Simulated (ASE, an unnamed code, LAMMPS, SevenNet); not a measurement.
## How well does each level of theory give the surface energy (computed: mean of the (100), (110) and (111) faces) of fcc Al?

Reference value: 1.14 J/m² (measured, 0 K, liquid surface tension extrapolated to 0 K by a phenomenological method; average over faces; as tabulated in Patra et al. (2017), arXiv:1702.08515).

| level (code) | value (J/m²) |
|---|---|
| EMT (ASE) | 0.74 |
| Lennard-Jones jacobson2022 (LAMMPS) | 2.84 |
| SevenNet-l3i5 (SevenNet) | … |
| LDA (unnamed code) | 1.08 |
| PBE (unnamed code) | … |
| PBEsol (unnamed code) | 1.07 |

**Question.** What belongs in the gaps?

**Answer.** 
- SevenNet-l3i5 (SevenNet), value (J/m²): 0.73
- PBE (unnamed code), value (J/m²): 0.92

Differences against the reference: EMT -35 %, Lennard-Jones jacobson2022 +149 %, SevenNet-l3i5 -36 %, LDA -5.3 %, PBE -19.3 %, PBEsol -6.1 %.

Nearest, and too close to rank with a margin of 6.7 % (twice that across the reference) picked here for doubts on the reference and the settings, and for temperature and zero-point motion: LDA (-5.3 %), PBEsol (-6.1 %). Farthest off: Lennard-Jones jacobson2022 (+149 %). Within 20 %: LDA, PBE, PBEsol.

Computed faces are unreconstructed. Each level is taken at its own relaxed cell. The unnamed code's density-functional and Hartree–Fock values are scalar-relativistic unless marked +SOC, with PAW data made under PBE.

Empirical potentials (EMT, Lennard-Jones jacobson2022) are fitted to chosen data, which need not cover the solid at hand: agreement can be built in, and what lay outside the fit can be far off. Machine-learned potentials (SevenNet-l3i5) are trained on DFT data, which may include these solids.

Differences are worked out from the printed values.
